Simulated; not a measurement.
In LDA (plane waves, PAW), Sr3SbN in the anti-perovskite structure (Pm-3m) relaxes to a = 5.072 Å. Sb has 12 nearest neighbours from 3.59 Å (cuboctahedral); N has 6 nearest neighbours from 2.54 Å (octahedral). Against the elements it lies at -106 kJ/mol of atoms, with no fitted shifts.

It is gapped at this level: 0.10 eV (direct). The valence maximum lies at Γ and the conduction minimum at Γ.

The bulk modulus is 55.0 GPa. The relaxed-ion elastic constants in GPa are C11 = 122, C12 = 21.8, C44 = 40.4. The elastic constants imply a Debye temperature near 326 K. Without the LO–TO term the highest mode at Γ lies at 7.30 THz.

Measured, for comparison: gap (eV) 1.15 [temperature not stated; phase assumed; as given in arXiv:2404.16494] against 0.10 (no spin–orbit coupling). The calculation is for a static lattice.

The workflow started from a Materials Project entry (that database holds measured and hypothetical structures alike); the Crystallography Open Database copy checked does not list it. Whether it is the stable phase at ambient conditions was not checked. The LDA relaxation kept the symmetry of its start; of distortions, only those at the zone centre were tested. The references are the lowest solids computed at this level, not always the standard phases (solids in place of the gases). Spin–orbit coupling is left out wherever it is not named.

Potentials: the later of the program's two PAW sets.
